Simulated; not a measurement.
In DFT-PBE with PAW potentials, MoSe₂ in the hexagonal phase (P6_3/mmc; Mo on 2c, Se on 4f) relaxes to a = 3.320 Å, c = 15.131 Å. Mo has 6 nearest neighbours from 2.54 Å (trigonal prismatic); Se has 3 nearest neighbours from 2.54 Å (trigonal pyramidal). Its formation energy from the elements is -685 meV/atom, with no fitted shifts.

The Kohn–Sham gap is 1.41 eV (smallest direct gap 1.43 eV). The valence maximum lies at K and the conduction minimum on the K–Γ line, 46 % of the way from K (6 equivalent valleys).

Measured, for comparison: gap (eV) 1.09 [bulk 2H; room temperature; as given in Carlos M. O. Bastos, Rafael Besse, Juarez L. F. Da Silva et al., Physical Review Materials (2019), arXiv:1903.08112] against 1.41 (no spin–orbit coupling); a (Å) 3.289 [room temperature; 300 K; as given in arXiv:1605.07067] against 3.320; c (Å) 12.927 [room temperature; 300 K; as given in arXiv:1605.07067] against 15.131 (so far off that another phase or state, or a fault of the measured value, is possible). The calculation is for a static lattice.

The cell was relaxed with PBE under the symmetry of its start. The run is not spin-polarised. The volume lies over 15 % above that of the usual cell of this phase: another minimum, or an error of the functional. A crystal of weakly bound layers computed without a dispersion correction: the cell and the soft elastic constants depend strongly on that. The references are the lowest solids computed at this level, not always the standard phases. Spin–orbit coupling is left out wherever it is not named.

Potentials: the earlier of the program's two PAW sets.
